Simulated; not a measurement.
# H₂O (triplet): from Hartree-Fock to the top rungs at distance H1–H2 along a hydrogen transfer = 0.877 Å, cc-pVDZ, part 2 of 2

Gaussian basis; cc-pVDZ, core rule «outside noble gas», up to 1 orbitals frozen. Earlier steps stand in the parts before.

## Step 13: CASSCF and MRCISD+Q, 8 electrons in 6 orbitals

File in.yaml:

```yaml
crystal:
  periodic: [false, false, false]
  atoms:
    - {symbol: H, position_ang: [0.000000, 0.000000, -0.947667]}
    - {symbol: H, position_ang: [0.000000, 0.000000, -0.070667]}
    - {symbol: O, position_ang: [0.000000, 0.000000, 1.018333]}
basis:
  gaussian: {orbitals: cc-pVDZ}
magnetization: {spin_polarized: false, initial_magnetization: 2}
correlation: {method: fic_mrcisd_q, electrons: outside_noble_gas, active_space: {window: {electrons: 8, orbitals: 6}, shells: [{species: H, l: s, shell: 1}, {species: O, l: s, shell: 2}, {species: O, l: p, shell: 2}]}}
```

Command:

```sh
$ dft run in.yaml --threads 1 --pin off --events-out ev --progress --plain --max-ram 3968MiB --backend cpu
```

The program printed, cut to the lines that bear on the results:

```text
Functional definition: HF
  name "HF"
  cite "Fock, Z. Phys. 61, 126 (1930) doi:10.1007/BF01340294"
  parent pbe
[...]
354 factors; integrals over basis functions are off by at most 1.2e-7 eV
[...]
mean field -2063.87153943 eV, -75.8458801318 hartree, gradient 3.0e-6 eV, S^2 2.000000; 6 other end points of the search recorded, 0 dependent functions left out
reference -2063.87153943 eV, -75.8458801318 hartree; 6, 4 occupied and 18, 20 virtual orbitals, 354 factors
state -2064.87628985 eV, -75.8828040286 hartree
contracted CI cycle   1: correlation 0.00000000 eV, 0.0000000000 hartree, residual 2.21e1 eV
contracted CI cycle   2: correlation -3.95534225 eV, -0.1453561466 hartree, residual 3.52e0 eV
contracted CI cycle   3: correlation -4.07985631 eV, -0.1499319538 hartree, residual 7.51e-1 eV
contracted CI cycle   4: correlation -4.08629107 eV, -0.1501684270 hartree, residual 1.77e-1 eV
contracted CI cycle   5: correlation -4.08661116 eV, -0.1501801902 hartree, residual 3.59e-2 eV
contracted CI cycle   6: correlation -4.08662454 eV, -0.1501806820 hartree, residual 7.62e-3 eV
contracted CI cycle   7: correlation -4.08662511 eV, -0.1501807029 hartree, residual 1.39e-3 eV
state -2064.87628985 eV, -75.8828040286 hartree; corrected -2069.12678451 eV, -76.0390068261 hartree
Total energy: -2069.12678451 eV, -76.0390068261 hartree
Checks for a lower state left out: starts, orbital_swaps
```

It took 0.51 s on 1 thread of AMD EPYC 7R13, shared host.

From the report: 56 determinants; active occupations 2.00, 2.00, 1.97, 1.00, 1.00, 0.03.

## Step 14: CASSCF and NEVPT2, 8 electrons in 6 orbitals

File in.yaml:

```yaml
crystal:
  periodic: [false, false, false]
  atoms:
    - {symbol: H, position_ang: [0.000000, 0.000000, -0.947667]}
    - {symbol: H, position_ang: [0.000000, 0.000000, -0.070667]}
    - {symbol: O, position_ang: [0.000000, 0.000000, 1.018333]}
basis:
  gaussian: {orbitals: cc-pVDZ}
magnetization: {spin_polarized: false, initial_magnetization: 2}
correlation: {method: sc_nevpt2, electrons: outside_noble_gas, active_space: {window: {electrons: 8, orbitals: 6}, shells: [{species: H, l: s, shell: 1}, {species: O, l: s, shell: 2}, {species: O, l: p, shell: 2}]}}
```

Launched as before.

The program printed:

```text
Functional definition: HF
  name "HF"
  cite "Fock, Z. Phys. 61, 126 (1930) doi:10.1007/BF01340294"
  parent pbe
  exchange = exact_x
  correlation = 0
354 factors; integrals over basis functions are off by at most 1.2e-7 eV
mean field evaluation 1: about -2063.4357 eV, gradient 9.7e0 eV
mean field evaluation 2: about -2063.4362 eV, gradient 9.7e0 eV
mean field evaluation 4: about -2063.8639 eV, gradient 1.7e0 eV
mean field evaluation 8: about -2063.8715 eV, gradient 2.3e-3 eV
mean field evaluation 16: about -2063.8715 eV, gradient 5.1e-5 eV
mean field evaluation 32: about -2063.5351 eV, gradient 8.2e0 eV
mean field -2063.87153943 eV, -75.8458801318 hartree, gradient 3.0e-6 eV, S^2 2.000000; 6 other end points of the search recorded, 0 dependent functions left out
reference -2063.87153943 eV, -75.8458801318 hartree; 6, 4 occupied and 18, 20 virtual orbitals, 354 factors
state -2064.87628985 eV, -75.8828040286 hartree
state -2064.87628985 eV, -75.8828040286 hartree; corrected -2068.41192858 eV, -76.0127363554 hartree
Total energy: -2068.41192858 eV, -76.0127363554 hartree
Checks for a lower state left out: starts, orbital_swaps
```

Wall time 0.19 s (1 thread of AMD EPYC 7R13, shared host).

From the report: 56 determinants; active occupations 2.00, 2.00, 1.97, 1.00, 1.00, 0.03.

## Step 15: Full CI

File in.yaml:

```yaml
crystal:
  periodic: [false, false, false]
  atoms:
    - {symbol: H, position_ang: [0.000000, 0.000000, -0.947667]}
    - {symbol: H, position_ang: [0.000000, 0.000000, -0.070667]}
    - {symbol: O, position_ang: [0.000000, 0.000000, 1.018333]}
basis:
  gaussian: {orbitals: cc-pVDZ}
magnetization: {spin_polarized: false, initial_magnetization: 2}
correlation: {method: fci, electrons: outside_noble_gas}
```

Command:

```sh
$ dft run in.yaml --threads 2 --pin off --events-out ev --progress --plain --max-ram 23808MiB --backend cuda --devices 0, --max-vram 18GiB
```

The program printed, cut to the lines that bear on the results:

```text
Functional definition: HF
  name "HF"
  cite "Fock, Z. Phys. 61, 126 (1930) doi:10.1007/BF01340294"
  parent pbe
[...]
354 factors; integrals over basis functions are off by at most 1.2e-7 eV
[...]
mean field -2063.87153943 eV, -75.8458801318 hartree, gradient 3.0e-6 eV, S^2 2.000000; 6 other end points of the search recorded, 0 dependent functions left out
[...]
determinant -2063.87153943 eV, -75.8458801318 hartree, with singles and doubles -2069.05151437 eV, -76.0362406996 hartree
determinant -2062.33830610 eV, -75.7895348459 hartree, with singles and doubles -2066.84242486 eV, -75.9550581574 hartree
1 core orbitals not correlated: weight in the atoms' cores, before any rotation towards them, 1.000 or more for the frozen orbitals, at most 0.000 for the correlated occupied ones
reference -2063.87153943 eV, -75.8458801318 hartree; 5, 3 occupied and 18, 20 virtual orbitals, 354 factors
state -2069.13927214 eV, -76.0394657382 hartree
Total energy: -2069.13927214 eV, -76.0394657382 hartree
```

Run time: 2.5 s. Hardware: 1 × H100 (card shared with other runs) with 2 threads of AMD EPYC 7R13, shared host; peak host memory 0.8 GiB.

From the report: 19,602,700 determinants, symmetry B2.

## Step 16: Natural occupations

Natural occupations of the FCI state about the gap (report; correlated orbitals 1 to 10): 1.980, 1.974, 1.954, 1.000, 0.994, 0.030, 0.017, 0.010, 0.008, 0.005. The count of effectively unpaired electrons, Σ n²(2 − n)², is 2.02; a single determinant of this spin has 2.

## Step 17: All levels against the top one

The yardstick is full CI for this spin, exact in this basis with these frozen cores. Rows without a time come out of other runs: HF, MP2 and CCSD of CCSD(T), CCSDT of CCSDT(Q), CASSCF and MRCISD of the multireference runs.

Differences are taken before rounding.

| method | energy from the lowest RHF (meV) | from FCI (meV) | time |
| --- | --- | --- | --- |
| RHF | 0.0 | +5267.7 |  |
| UHF | -439.4 | +4828.4 |  |
| RMP2 | -4730.8 | +536.9 |  |
| UMP2 | -4622.6 | +645.2 |  |
| CISD | -5016.8 | +250.9 | 0.54 s |
| RCCSD | -5180.3 | +87.4 |  |
| UCCSD | -5190.7 | +77.1 |  |
| RCCSD(T) | -5251.0 | +16.8 | 0.66 s |
| UCCSD(T) | -5253.1 | +14.6 | 0.61 s |
| BCCD(T) | -5251.6 | +16.2 | 0.73 s |
| RCCSDT | -5259.8 | +7.9 |  |
| UCCSDT | -5261.5 | +6.3 |  |
| RCCSDT(Q) | -5267.6 | +0.1 | 3.5 s |
| UCCSDT(Q) | -5268.4 | -0.7 | 3 s |
| RCCSDTQ | -5267.8 | -0.1 | 6 s (GPU) |
| UCCSDTQ | -5268.8 | -1.1 | 10 s (GPU) |
| CASSCF pair | -923.4 | +4344.4 |  |
| NEVPT2 pair | -4765.0 | +502.8 | 0.3 s |
| MRCISD pair | -5078.2 | +189.6 |  |
| MRCISD+Q pair | -5249.9 | +17.8 | 0.54 s |
| CASSCF valence | -1004.8 | +4263.0 |  |
| NEVPT2 valence | -4540.4 | +727.3 | 0.19 s |
| MRCISD valence | -5091.4 | +176.4 |  |
| MRCISD+Q valence | -5255.3 | +12.5 | 0.51 s |
| FCI | -5267.7 | 0 | 2.5 s (GPU) |

Some runs used a GPU and others CPU threads alone; cost is compared among the CPU runs only.

Among the levels timed on like hardware, those that no quicker one beats, quickest first: NEVPT2 valence (0.19 s, +727.3 meV); NEVPT2 pair (0.3 s, +502.8 meV); MRCISD+Q valence (0.51 s, +12.5 meV); UCCSDT(Q) (3 s, -0.7 meV); RCCSDT(Q) (3.5 s, +0.1 meV). Runs this short are mostly start-up, so their order is noise.

## Step 18: Outcome

The summary covers parts 1 to 2.

| quantity | value |
| --- | --- |
| FCI below the RHF energy | -5.2677 eV |
| RMP2 from FCI | +536.9 meV |
| UMP2 from FCI | +645.2 meV |
| RCCSD from FCI | +87.4 meV |
| RCCSD(T) from FCI | +16.8 meV |
| UCCSD(T) from FCI | +14.6 meV |
| RCCSDT(Q) from FCI | +0.1 meV |
| UCCSDT(Q) from FCI | -0.7 meV |
| NEVPT2 pair from FCI | +502.8 meV |
| MRCISD+Q pair from FCI | +17.8 meV |
| NEVPT2 valence from FCI | +727.3 meV |
| levels within 1 kcal/mol (43 meV) | RCCSD(T), UCCSD(T), BCCD(T), RCCSDT, UCCSDT, RCCSDT(Q), UCCSDT(Q), RCCSDTQ, UCCSDTQ, MRCISD+Q pair, MRCISD+Q valence |
| T1 diagnostic | 0.022 |
| effectively unpaired electrons | 2.02 |

**Reading.** RCCSD(T) misses by +16.8 meV, 0.3 % of the correlation energy. One determinant dominates. Of the multireference levels listed MRCISD+Q valence comes nearest in total energy (+12.5 meV), which doesn't show that its space is the better one. These misses are within one basis, not against nature; the frozen cores of restricted and unrestricted runs differ, which can shift their rows.
